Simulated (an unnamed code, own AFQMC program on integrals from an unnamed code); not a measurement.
# NS (doublet): AFQMC on the coupled-cluster ladder at distance N1–S2 = 1.812 Å, cc-pVDZ, part 2 of 2

unnamed code, Gaussian basis, and an in-house AFQMC program on its integrals; all values are calculated; cc-pVDZ, frozen cores. Earlier steps stand in the parts before.

## (13) CCSD(T) on ROHF

Input file in.yaml:

```yaml
crystal:
  periodic: [false, false, false]
  atoms:
    - {symbol: N, position_ang: [0.000000, 0.000000, 0.000000]}
    - {symbol: S, position_ang: [0.000000, 0.000000, 1.812000]}
basis:
  gaussian: {orbitals: cc-pVDZ}
magnetization: {spin_polarized: false, initial_magnetization: 1}
correlation: {method: ccsd_t, electrons: outside_noble_gas, hamiltonian_folder: ham}
```

Launch:

```console
$ dft run in.yaml --threads 1 --pin off --events-out ev --progress --plain --max-ram 1382MiB
```

Log, shortened:

```text
Functional definition: HF
  name "HF"
  cite "Fock, Z. Phys. 61, 126 (1930) doi:10.1007/BF01340294"
  parent pbe
[...]
332 factors; integrals over basis functions are off by at most 1.4e-3 eV
[...]
mean field -12294.98801825 eV, -451.8324758287 hartree, gradient 4.8e-6 eV, S^2 0.750000; 10 other end points of the search recorded, 0 dependent functions left out
[...]
determinant -12294.98801825 eV, -451.8324758287 hartree, with singles and doubles -12303.81093504 eV, -452.1567120402 hartree
determinant -12294.61993157 eV, -451.8189488924 hartree, with singles and doubles -12303.57364859 eV, -452.1479919239 hartree
determinant -12294.57119397 eV, -451.8171578189 hartree, with singles and doubles -12303.63145323 eV, -452.1501162053 hartree
determinant -12292.88288476 eV, -451.7551135998 hartree, with singles and doubles -12300.15904379 eV, -452.0225075120 hartree
[...]
determinant -12294.73176969 eV, -451.8230588677 hartree, with singles and doubles -12303.79932546 eV, -452.1562853959 hartree
determinant -12294.73176969 eV, -451.8230588677 hartree, with singles and doubles -12303.80532953 eV, -452.1565060415 hartree
unrestricted determinant -12296.89762677 eV, -451.9026526473 hartree, S^2 1.6591
6 core orbitals not correlated: weight in the atoms' cores, before any rotation towards them, 1.000 or more for the frozen orbitals, at most 0.000 for the correlated occupied ones
reference -12294.98801825 eV, -451.8324758287 hartree; 6, 5 occupied and 20, 21 virtual orbitals, 332 factors
second order -8.19031668 eV of doubles, -0.10056642 eV of singles
cycle   1  -7.93908256 eV  change    2.4e-1 eV  update   1.8e-1
[...]
cycle  16  -8.83089521 eV  change   -1.3e-5 eV  update   1.1e-5
perturbative correction -0.56578319 eV, -0.0207921487 hartree
WARN: the results are in doubt because among natural orbitals full CI differs from the method by -0.084 eV
Total energy: -12304.38469666 eV, -452.1777973906 hartree
In doubt: among natural orbitals full CI differs from the method by -0.084 eV
```

Run time: 3.7 s. Hardware: 1 thread of AMD EPYC 7R32 (Zen 2), shared host.

From the report: correlation -9.3967 eV; T1 0.068; largest double amplitude 0.23. The program marks this result as in doubt; its last lines say why.

This run also writes the integrals to the folder ham.

## (14) CCSDT(Q) on ROHF

in.yaml, as its differences from that of step 13:

```diff
@@ -8,2 +8,2 @@
 magnetization: {spin_polarized: false, initial_magnetization: 1}
-correlation: {method: ccsd_t, electrons: outside_noble_gas, hamiltonian_folder: ham}
+correlation: {method: ccsdt_q, electrons: outside_noble_gas}
```

Launched as before.

Log, shortened:

```text
Functional definition: HF
  name "HF"
  cite "Fock, Z. Phys. 61, 126 (1930) doi:10.1007/BF01340294"
  parent pbe
[...]
580 factors; integrals over basis functions are off by at most 1.6e-7 eV
[...]
mean field -12294.98806939 eV, -451.8324777077 hartree, gradient 4.8e-6 eV, S^2 0.750000; 10 other end points of the search recorded, 0 dependent functions left out
[...]
determinant -12294.98806939 eV, -451.8324777077 hartree, with singles and doubles -12303.81099296 eV, -452.1567141686 hartree
determinant -12294.61998477 eV, -451.8189508475 hartree, with singles and doubles -12303.57370893 eV, -452.1479941416 hartree
determinant -12294.57124934 eV, -451.8171598536 hartree, with singles and doubles -12303.63151559 eV, -452.1501184970 hartree
determinant -12292.88292849 eV, -451.7551152069 hartree, with singles and doubles -12300.15911588 eV, -452.0225101612 hartree
[...]
determinant -12294.73182227 eV, -451.8230607998 hartree, with singles and doubles -12303.79938460 eV, -452.1562875694 hartree
determinant -12294.73182227 eV, -451.8230607998 hartree, with singles and doubles -12303.80538647 eV, -452.1565081339 hartree
unrestricted determinant -12296.89766698 eV, -451.9026541249 hartree, S^2 1.6591
6 core orbitals not correlated: weight in the atoms' cores, before any rotation towards them, 1.000 or more for the frozen orbitals, at most 0.000 for the correlated occupied ones
reference -12294.98806939 eV, -451.8324777077 hartree; 6, 5 occupied and 20, 21 virtual orbitals, 580 factors
second order -8.19034414 eV of doubles, -0.10056649 eV of singles
cycle   1  -7.93909386 eV  change    2.4e-1 eV  update   1.9e-1
[...]
cycle  29  -9.42945463 eV  change   -8.9e-7 eV  update   8.5e-7
perturbative correction -0.07391455 eV, -0.0027163097 hartree
WARN: these amplitudes may be one of several solutions (largest doubles amplitude 0.27, level shift 0.34 eV)
Total energy: -12304.49143857 eV, -452.1817200837 hartree
```

Wall time 14 s (1 thread of AMD EPYC 7R32 (Zen 2), shared host).

From the report: correlation -9.5034 eV; T1 0.065; largest double amplitude 0.27. The report flags that the cluster equations may have other roots.

## (15) Phaseless AFQMC, CISD trial on ROHF

It reads the integrals that the CCSD(T) run on this determinant wrote.

Launch:

```console
$ afqmc ham --method phaseless --trial cisd --walkers 60 --populations 1 --least-time 40 --time-step 0.005 --steps-per-block 50 --equilibration-blocks 28 --max-blocks 300 --target-error 0.0004 --factor-cut 1e-05 --start spin_pure --seed 6928 --release-times 0.24,0.51,0.99,1.62,2.4 --release-step 0.03 --release-every 4 --taylor-order 6
```

Log:

```text
orbitals 26  electrons 6 5  factors 181 of 332
reference energy -451.83247583 Eh
CCSD correlation -0.32452938 Eh in 19 cycles, weight of the determinant in the CISD state 0.7624
energy of the start -452.157005 Eh
 block  time / (1/Eh)  mean weight  energy / Eh
     1     0.250  1.0022  -452.152803
     2     0.500  1.0002  -452.156897
     3     0.750  0.9996  -452.161255
     4     1.000  1.0018  -452.161404
     5     1.250  1.0020  -452.180740
     6     1.500  1.0014  -452.172351
     7     1.750  0.9979  -452.168596
     8     2.000  1.0014  -452.174928
     9     2.250  1.0008  -452.181207
    10     2.500  0.9981  -452.172984
    17     4.250  0.9990  -452.175739
    25     6.250  1.0001  -452.169766
    33     8.250  1.0002  -452.174457
    41    10.250  0.9993  -452.175471
    49    12.250  1.0004  -452.176681
    57    14.250  1.0009  -452.177166
    65    16.250  1.0001  -452.189874
    73    18.250  0.9994  -452.198006
    81    20.250  0.9992  -452.201799
    89    22.250  1.0018  -452.176945
    97    24.250  1.0005  -452.180745
   105    26.250  1.0003  -452.169731
   113    28.250  1.0001  -452.167953
   121    30.250  0.9997  -452.189819
   129    32.250  0.9995  -452.167019
   137    34.250  1.0022  -452.171314
   145    36.250  1.0011  -452.230600
   153    38.250  0.9988  -452.161293
   161    40.250  0.9996  -452.161568
   169    42.250  1.0009  -452.164822
   177    44.250  1.0022  -452.199354
   185    46.250  1.0017  -452.186075
   193    48.250  1.0003  -452.173740
   201    50.250  1.0029  -452.189577
   209    52.250  0.9966  -452.191882
   217    54.250  0.9986  -452.181497
   225    56.250  0.9995  -452.224308
   233    58.250  1.0017  -452.183517
   241    60.250  1.0005  -452.165077
   249    62.250  1.0028  -452.187029
   257    64.250  0.9986  -452.168683
   265    66.250  0.9998  -452.172451
   273    68.250  1.0007  -452.183783
   281    70.250  0.9978  -452.159915
   289    72.250  1.0026  -452.164640
   297    74.250  1.0019  -452.165851
   305    76.250  0.9991  -452.184403
   313    78.250  0.9995  -452.168004
   321    80.250  1.0007  -452.161127
blocks merged  error / Eh  count
     1  0.000834  300
     2  0.001030  150
     4  0.001257  75
     8  0.001445  37
    16  0.001591  18
    32  0.001992  9
released: time / (1/Eh)  energy / Eh  error  mean overlap
  0.24  -452.179581  0.001969  1.0031
  0.51  -452.181001  0.001235  0.9900
  0.99  -452.182313  0.001503  0.9837
  1.62  -452.181641  0.001525  0.9736
  2.40  -452.183022  0.002010  0.9710
energy -452.178264 +/- 0.001591 Eh
```

Hardware: 1 thread of AMD EPYC 7R32 (Zen 2), shared host.

Energy -12304.3974 ± 0.0433 eV. The run doesn't count as converged. Caveats: constraint bias not in the error; error above the target; large difference. The error still grows with block length (0.0393 to 0.0542 eV), so the bar may be too small.

## (16) Phaseless AFQMC, single-determinant trial on ROHF

It reads the integrals that the CCSD(T) run on this determinant wrote.

Launch:

```console
$ afqmc ham --method phaseless --trial hf --walkers 120 --populations 1 --least-time 40 --time-step 0.005 --steps-per-block 20 --equilibration-blocks 112 --max-blocks 600 --target-error 0.0012000000000000001 --factor-cut 1e-05 --start spin_pure --seed 1490 --taylor-order 6
```

Log:

```text
orbitals 26  electrons 6 5  factors 181 of 332
reference energy -451.83247583 Eh
CCSD correlation -0.32452938 Eh in 19 cycles, weight of the determinant in the CISD state 0.7624
energy of the start -451.832478 Eh
 block  time / (1/Eh)  mean weight  energy / Eh
     1     0.100  1.0030  -451.889606
     2     0.200  1.0011  -451.933095
     3     0.300  1.0021  -451.981013
     4     0.400  0.9998  -452.000196
     5     0.500  1.0011  -452.023689
     6     0.600  1.0035  -452.051708
     7     0.700  1.0018  -452.083308
     8     0.800  1.0020  -452.091556
     9     0.900  0.9998  -452.087333
    10     1.000  1.0014  -452.113996
    18     1.800  0.9996  -452.103569
    35     3.500  1.0005  -452.211587
    52     5.200  0.9996  -452.243276
    69     6.900  1.0017  -452.299202
    86     8.600  0.9991  -452.157196
   103    10.300  0.9985  -452.235862
   120    12.000  0.9975  -452.190177
   137    13.700  0.9991  -452.190956
   154    15.400  1.0013  -452.133291
   171    17.100  1.0000  -452.134022
   188    18.800  1.0002  -452.165382
   205    20.500  1.0010  -452.177662
   222    22.200  1.0012  -452.178083
   239    23.900  0.9989  -452.243620
   256    25.600  1.0025  -452.131334
   273    27.300  0.9999  -452.140712
   290    29.000  1.0004  -452.125480
   307    30.700  0.9994  -452.189362
   324    32.400  0.9984  -452.160919
   341    34.100  0.9990  -452.133835
   358    35.800  0.9985  -452.194058
   375    37.500  1.0012  -452.126602
   392    39.200  1.0010  -452.263500
   409    40.900  0.9994  -452.117317
   426    42.600  0.9987  -452.164791
   443    44.300  1.0003  -452.122335
   460    46.000  1.0000  -452.135460
   477    47.700  1.0005  -452.200322
   494    49.400  0.9992  -452.179036
   511    51.100  1.0004  -452.169195
   528    52.800  1.0023  -452.170578
   545    54.500  1.0005  -452.150803
   562    56.200  0.9990  -452.204959
   579    57.900  1.0027  -452.210412
   596    59.600  1.0008  -452.134074
   613    61.300  0.9934  -452.110417
   630    63.000  0.9987  -452.155500
   647    64.700  0.9951  -452.115963
   664    66.400  1.0002  -452.125882
   681    68.100  0.9977  -452.080547
   698    69.800  1.0018  -452.198896
blocks merged  error / Eh  count
     1  0.001518  600
     2  0.002016  300
     4  0.002640  150
     8  0.003252  75
    16  0.003833  37
    32  0.004505  18
    64  0.005743  9
energy -452.165674 +/- 0.004505 Eh
```

Energy -12304.0548 ± 0.1226 eV. The run doesn't count as converged. Caveats: constraint bias not in the error; error above the target; large difference. The error still grows with block length (0.1043 to 0.1563 eV), so the bar may be too small.

## (17) AFQMC on the ladder

On the UHF determinant, counted from CCSDT(Q) (a yardstick, not exact):

| level | energy (eV) | from CCSDT(Q) (kJ/mol) | statistical error (kJ/mol) |
| --- | --- | --- | --- |
| HF | -12296.0858 | +820.7 |  |
| MP2 | -12302.0593 | +244.4 |  |
| CCSD | -12303.7390 | +82.3 |  |
| CCSD(T) | -12304.3085 | +27.4 |  |
| CCSDT(Q) | -12304.5921 | 0.0 |  |
| Phaseless AFQMC, single-determinant trial, step 0.005, 120 walkers | -12304.1906 | +38.7 | 7.7 |

The functionals' totals stand on their own zeros and serve differences with other points: PBE -12315.779 eV; r2SCAN -12320.340 eV; PBE0 -12316.210 eV; B3LYP -12322.268 eV; wB97M-V -12320.642 eV; B2PLYP -12316.584 eV.

## (18) Results

What follows sums up all 2 parts.

| quantity | value |
| --- | --- |
| CCSD(T) on UHF from CCSDT(Q) | +27.4 kJ/mol |
| Phaseless AFQMC, single-determinant trial on UHF from CCSDT(Q) | +38.7 ± 7.7 kJ/mol |

Error bars are statistical and leave out the constraint, the time step and what remains of the start.
